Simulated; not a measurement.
According to DFT-HSE06 with PAW potentials, SiC in the wurtzite structure (P6_3mc) relaxes to a = 3.071 Å, c = 5.036 Å. Si has 4 nearest neighbours from 1.88 Å (tetrahedral); C has 4 nearest neighbours from 1.88 Å (tetrahedral).

The Kohn–Sham gap is 3.17 eV (indirect). The valence maximum lies at Γ and the conduction minimum at K (2 equivalent valleys).

The bulk modulus is 233 GPa. Bader charges are Si +2.86, C -2.86 e.

Measured, for comparison: gap (eV) 3.33 [temperature not stated; as given in Daiki Deguchi, Kazunori Sato, Hiori Kino et al., Japanese Journal of Applied Physics (2016), arXiv:1512.06930] against 3.17; a (Å) 3.076 [room temperature; as given in Beate Paulus, Fa-Jian Shi, Hermann Stoll, Journal of Physics Condensed Matter (1997), arXiv:cond-mat/9701136] against 3.071; c (Å) 5.048 [room temperature; as given in Beate Paulus, Fa-Jian Shi, Hermann Stoll, Journal of Physics Condensed Matter (1997), arXiv:cond-mat/9701136] against 5.036. The calculation is for a static lattice.

Symmetry was held in the HSE06 relaxation. The hybrid was solved on a coarse mesh, the path and, where they were found, the r²SCAN edge points; its band edges are the extreme levels among these.

Potentials: the earlier of the program's two PAW sets. The files were generated under PBE; for other functionals the program regenerates the frozen cores, and for LDA and PBEsol the local potential too.
